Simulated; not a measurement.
With the unnamed program at the LDA level (PAW), Eu in the bcc (W type) structure (Im-3m) relaxes to a = 4.105 Å.

Electronic character: metallic (no gap). The magnetic state found is ferromagnetic.

An equation-of-state fit gives a bulk modulus of 19.5 GPa. The relaxed-ion elastic constants in GPa are C11 = 20.3, C12 = 18.5, C44 = 20.0.

Measured, for comparison: B₀ (GPa) 10.9 [room temperature; as given in arXiv:1012.3782] against 19.5. The calculation is for a static lattice.

Symmetry was held in the LDA relaxation. Magnetic state: ferromagnetic, chosen from 3 collinear starts compared on coarse meshes (ties went to the first, and starts can fall back to one state), not a proven ground state. Textbook magnetic order: helical. The volume lies over 15 % below that of the usual cell of this phase: another minimum, or an error of the functional. Caveat: open 4f shells can settle in a state that is not the lowest. No Hubbard U is applied. As this level gives no gap, shear constants depend on the k-mesh and smearing (Fermi–Dirac, 0.1 eV here). Scalar-relativistic: spin–orbit coupling is off unless named, which matters more the heavier the elements.

Potentials: the later of the program's two PAW sets.
